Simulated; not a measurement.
# BO (quartet): one geometry, many settings at distance B1–O2 = 1.119 Å

Aim: run BO (quartet) at one geometry under a spread of methods and options, and see what each costs and gives.

Computed with an electronic-structure code, Gaussian basis. Level: the settings change from run to run.

21 further runs of the same task are left out: 15 that didn't finish, 6 set aside as unsound or not needed.

## Step 1: The system

The geometry derives from a PBE0/def2-TZVP stationary point (not a proven minimum). One bond is set to the value named and the two fragments are kept rigid.

2 atoms, charge 0, spin multiplicity 4.

Atoms are counted from 1 here; the program's logs count them from 0.

Bond lengths: B1–O2 1.119 Å.

## Step 2: BCCD(T)/6-31G

Contents of in.yaml:

```yaml
crystal:
  periodic: [false, false, false]
  atoms:
    - {symbol: B, position_ang: [0.000000, 0.000000, 0.000000]}
    - {symbol: O, position_ang: [0.000000, 0.000000, 1.119000]}
basis:
  gaussian: {orbitals: 6-31G}
magnetization: {spin_polarized: false, initial_magnetization: 3}
hamiltonian: {xc: {name: PBE0}, pseudopotentials: {relativity: none}}
correlation: {method: bccd_t, electrons: all}
```

Launch:

```bash
> dft run in.yaml --threads 1 --pin off --events-out ev --progress --plain --max-ram 2393MiB
```

Log, shortened:

```text
Functional definition: PBE0
  name "PBE0"
  cite "Adamo & Barone, J. Chem. Phys. 110, 6158 (1999) doi:10.1063/1.478522"
  cite "Perdew, Burke & Ernzerhof, Phys. Rev. Lett. 77, 3865 (1996) doi:10.1103/PhysRevLett.77.3865"
  parent pbe
[...]
201 factors; integrals over basis functions are off by at most 1.4e-4 eV
[...]
mean field -2709.07051514 eV, -99.5565051576 hartree, gradient 1.9e-6 eV, S^2 3.750000; 4 other end points of the search recorded, 0 dependent functions left out
[...]
reference -2699.79396687 eV, -99.2155982963 hartree; 8, 5 occupied and 10, 13 virtual orbitals, 201 factors
second order -2.73358119 eV of doubles, -0.12387078 eV of singles
cycle   1  -2.95605626 eV  change   -1.0e-1 eV  update   4.8e-2
[...]
cycle  14  -3.23443974 eV  change    2.9e-6 eV  update   4.1e-6
perturbative correction -0.17190805 eV, -0.0063175042 hartree
Total energy: -2703.20031465 eV, -99.3407792686 hartree
```

Wall time 1.1 s (1 thread of Arm Neoverse V2, shared host).

From the report: correlation -3.4063 eV; largest double amplitude 0.32.

## Step 3: MRCISD+Q(relaxed)(5,4)/6-31G

Edit in.yaml of step 2 so:

```diff
@@ -8,3 +8,2 @@
 magnetization: {spin_polarized: false, initial_magnetization: 3}
-hamiltonian: {xc: {name: PBE0}, pseudopotentials: {relativity: none}}
-correlation: {method: bccd_t, electrons: all}
+correlation: {method: fic_mrcisd_q_relaxed, electrons: all, active_space: {window: {electrons: 5, orbitals: 4}}}
```

Launched as before.

Log, shortened:

```text
Functional definition: HF
  name "HF"
  cite "Fock, Z. Phys. 61, 126 (1930) doi:10.1007/BF01340294"
  parent pbe
[...]
201 factors; integrals over basis functions are off by at most 1.4e-4 eV
[...]
mean field -2699.91485211 eV, -99.2200407469 hartree, gradient 1.7e-6 eV, S^2 3.750000; 9 other end points of the search recorded, 0 dependent functions left out
reference -2699.91485211 eV, -99.2200407469 hartree; 8, 5 occupied and 10, 13 virtual orbitals, 201 factors
state -2699.91485211 eV, -99.2200407469 hartree
contracted CI cycle   1: correlation 0.00000000 eV, 0.0000000000 hartree, residual 1.70e1 eV
contracted CI cycle   2: correlation -2.76750923 eV, -0.1017040884 hartree, residual 2.63e0 eV
contracted CI cycle   3: correlation -2.91024803 eV, -0.1069496425 hartree, residual 1.05e0 eV
contracted CI cycle   4: correlation -2.93893987 eV, -0.1080040480 hartree, residual 5.80e-1 eV
contracted CI cycle   5: correlation -2.95062243 eV, -0.1084333745 hartree, residual 3.82e-1 eV
contracted CI cycle   6: correlation -2.95408012 eV, -0.1085604419 hartree, residual 2.02e-1 eV
contracted CI cycle   7: correlation -2.95492514 eV, -0.1085914960 hartree, residual 6.74e-2 eV
contracted CI cycle   8: correlation -2.95498680 eV, -0.1085937620 hartree, residual 1.69e-2 eV
contracted CI cycle   9: correlation -2.95498963 eV, -0.1085938661 hartree, residual 3.84e-3 eV
contracted CI cycle  10: correlation -2.95498983 eV, -0.1085938732 hartree, residual 1.00e-3 eV
state -2699.91485211 eV, -99.2200407469 hartree; corrected -2703.08978278 eV, -99.3367172971 hartree
WARN: 1 active orbitals are nearly empty or full. The corrections depend on them more than the energy does, and are more stable in an active space without them
Total energy: -2703.08978278 eV, -99.3367172971 hartree
```

It took 0.51 s on 1 thread of Arm Neoverse V2, shared host.

From the report: 1 determinant; active occupations 2.00, 1.00, 1.00, 1.00. The report marks this result as in doubt.

## Step 4: CASCI(5,7)/def2-SVP

Contents of in.yaml:

```yaml
crystal:
  periodic: [false, false, false]
  atoms:
    - {symbol: B, position_ang: [0.000000, 0.000000, 0.000000]}
    - {symbol: O, position_ang: [0.000000, 0.000000, 1.119000]}
basis:
  gaussian: {orbitals: def2-SVP}
magnetization: {spin_polarized: false, initial_magnetization: 3}
correlation: {active_space: {window: {electrons: 5, orbitals: 7}, fixed_orbitals: true}}
```

Same command.

Log:

```text
Functional definition: HF
  name "HF"
  cite "Fock, Z. Phys. 61, 126 (1930) doi:10.1007/BF01340294"
  parent pbe
  exchange = exact_x
  correlation = 0
274 factors; integrals over basis functions are off by at most 1.3e-3 eV
mean field evaluation 1: about -2697.1929 eV, gradient 1.2e1 eV
mean field evaluation 2: about -2697.1978 eV, gradient 1.2e1 eV
mean field evaluation 4: about -2698.4225 eV, gradient 9.4e-1 eV
mean field evaluation 8: about -2698.4290 eV, gradient 1.2e-4 eV
mean field evaluation 16: about -2699.0821 eV, gradient 2.0e-2 eV
mean field evaluation 32: about -2699.0821 eV, gradient 6.1e-2 eV
mean field evaluation 64: about -2698.4290 eV, gradient 2.5e-6 eV
mean field evaluation 96: about -2698.4290 eV, gradient 4.3e-5 eV
mean field -2699.08193182 eV, -99.1894314911 hartree, gradient 7.2e-7 eV, S^2 3.750000; 9 other end points of the search recorded, 0 dependent functions left out
reference -2699.08193182 eV, -99.1894314911 hartree; 8, 5 occupied and 20, 23 virtual orbitals, 274 factors
state -2699.26198863 eV, -99.1960484567 hartree
Total energy: -2699.26198863 eV, -99.1960484567 hartree
```

Wall time 0.24 s (1 thread of Arm Neoverse V2, shared host).

From the report: 53 determinants; active occupations 1.93, 1.06, 1.00, 0.94, 0.07, 0.00, 0.00.

## Step 5: BCCD(T) on UHF/aug-cc-pVDZ

Contents of in.yaml:

```yaml
crystal:
  periodic: [false, false, false]
  atoms:
    - {symbol: B, position_ang: [0.000000, 0.000000, 0.000000]}
    - {symbol: O, position_ang: [0.000000, 0.000000, 1.119000]}
basis:
  gaussian: {orbitals: aug-cc-pVDZ}
magnetization: {spin_polarized: true, initial_magnetization: 3}
hamiltonian: {pseudopotentials: {relativity: scalar}}
correlation: {method: bccd_t, electrons: all}
output: {forces: true}
```

Launched as before.

Log, shortened:

```text
Functional definition: HF
  name "HF"
  cite "Fock, Z. Phys. 61, 126 (1930) doi:10.1007/BF01340294"
  parent pbe
[...]
449 factors; integrals over basis functions are off by at most 4.5e-4 eV
[...]
mean field -2703.28932023 eV, -99.3440501632 hartree, gradient 1.1e-6 eV, S^2 3.755636; 13 other end points of the search recorded, 0 dependent functions left out
determinant -2703.28932023 eV, -99.3440501632 hartree, with singles and doubles -2708.51488652 eV, -99.5360861823 hartree
determinant -2702.67649631 eV, -99.3215292996 hartree, with singles and doubles -2707.87116333 eV, -99.5124297915 hartree
determinant -2701.06712910 eV, -99.2623861453 hartree, with singles and doubles -2706.45624161 eV, -99.4604323773 hartree
determinant -2700.13518916 eV, -99.2281379843 hartree, with singles and doubles -2705.42771694 eV, -99.4226347927 hartree
reference -2703.28932023 eV, -99.3440501632 hartree; 8, 5 occupied and 38, 41 virtual orbitals, 449 factors
second order -4.73961652 eV of doubles, -0.00000000 eV of singles
cycle   1  -5.23053928 eV  change   -2.7e-1 eV  update   2.2e-2
[...]
cycle  16  -5.26259885 eV  change    2.0e-7 eV  update   5.1e-7
perturbative correction -0.16301100 eV, -0.0059905439 hartree
[...]
Total energy: -2708.71493009 eV, -99.5434376478 hartree
Relativity: scalar
Atom 0 at     0.000000     0.000000     0.000000 Å, force     0.000000    -0.000000   -25.878605 eV/Å
Atom 1 at     0.000000     0.000000     1.119000 Å, force    -0.000000     0.000000    25.878605 eV/Å
Dipole moment:     0.000000    -0.000000     0.136592 e Å
```

It took 9 s on 1 thread of Arm Neoverse V2, shared host.

From the report: ⟨S²⟩ of the determinant 3.756 (pure quartet: 3.75); correlation -5.4256 eV; largest double amplitude 0.11.

## Step 6: CCSDT(Q) on ROHF/6-31G

Contents of in.yaml:

```yaml
crystal:
  periodic: [false, false, false]
  atoms:
    - {symbol: B, position_ang: [0.000000, 0.000000, 0.000000]}
    - {symbol: O, position_ang: [0.000000, 0.000000, 1.119000]}
basis:
  gaussian: {orbitals: 6-31G, point_charges: [{charge: -1.00, position_ang: [2.685, 0.860, 0.597]}]}
magnetization: {spin_polarized: false, initial_magnetization: 3}
correlation: {method: ccsdt_q, electrons: all}
accuracy: high
scf: {lower_state_search: full}
output: {forces: true}
```

The command is unchanged.

Log, shortened:

```text
Functional definition: HF
  name "HF"
  cite "Fock, Z. Phys. 61, 126 (1930) doi:10.1007/BF01340294"
  parent pbe
[...]
356 factors; integrals over basis functions are off by at most 3.0e-9 eV
[...]
mean field -2700.27658723 eV, -99.2333342675 hartree, gradient 8.8e-8 eV, S^2 3.750000; 19 other end points of the search recorded, 0 dependent functions left out
[...]
determinant -2700.27658723 eV, -99.2333342675 hartree, with singles and doubles -2703.31638161 eV, -99.3450446505 hartree
determinant -2700.05130047 eV, -99.2250551319 hartree, with singles and doubles -2703.10298415 eV, -99.3372024385 hartree
determinant -2699.86966488 eV, -99.2183801471 hartree, with singles and doubles -2702.78834702 eV, -99.3256397373 hartree
determinant -2699.16990676 eV, -99.1926645104 hartree, with singles and doubles -2702.09359204 eV, -99.3001079625 hartree
[...]
determinant -2700.05130047 eV, -99.2250551319 hartree, with singles and doubles -2703.19168300 eV, -99.3404620612 hartree
determinant -2699.86966488 eV, -99.2183801471 hartree, with singles and doubles -2702.79866242 eV, -99.3260188211 hartree
[...]
reference -2700.27658723 eV, -99.2333342675 hartree; 8, 5 occupied and 10, 13 virtual orbitals, 356 factors
second order -2.61987043 eV of doubles, -0.02383550 eV of singles
cycle   1  -2.82174603 eV  change   -1.8e-1 eV  update   5.1e-2
[...]
cycle  42  -3.38595900 eV  change  -1.7e-10 eV  update  2.2e-10
perturbative correction -0.00797009 eV, -0.0002928953 hartree
WARN: these amplitudes may be one of several solutions (largest doubles amplitude 0.74, level shift 0.00 eV)
[...]
Total energy: -2703.67051632 eV, -99.3580588609 hartree
Atom 0 at     0.000000     0.000000     0.000000 Å, force     0.130785     0.041890   -28.542567 eV/Å
Atom 1 at     0.000000     0.000000     1.119000 Å, force     0.175374     0.056172    28.537552 eV/Å
Dipole moment:     0.121639     0.038961     0.043604 e Å
```

It took 28 s on 1 thread of Arm Neoverse V2, shared host; peak memory 0.44 GiB.

From the report: correlation -3.3939 eV; T1 0.017; largest double amplitude 0.74. The report flags that the cluster equations may have other roots.

## Step 7: The runs in one table

 † marks a result that the program doubts.

```tsv
level	correlated	functions	energy (eV)	time
BCCD(T)/6-31G (on PBE0 orbitals)	all	18	-2703.2003	1.1 s
MRCISD+Q(relaxed)(5,4)/6-31G †	all	18	-2703.0898	0.51 s
CASCI(5,7)/def2-SVP		28	-2699.2620	0.24 s
BCCD(T) on UHF/aug-cc-pVDZ (relativity set)	all	46	-2708.7149	9 s
CCSDT(Q) on ROHF/6-31G (beside a point charge) †	all	18	-2703.6705	28 s
```

## Step 8: Results

```
quantity                                                   value
    runs                                                       5
quickest                             CASCI(5,7)/def2-SVP, 0.24 s
 slowest  CCSDT(Q) on ROHF/6-31G (beside a point charge) †, 28 s
```

In words: Total energies in different bases, with other cores or another treatment of relativity can't be set against each other. CCSDT(Q) on ROHF/6-31G (beside a point charge) † took 115 times as long as CASCI(5,7)/def2-SVP; the jobs differ in more than the method.
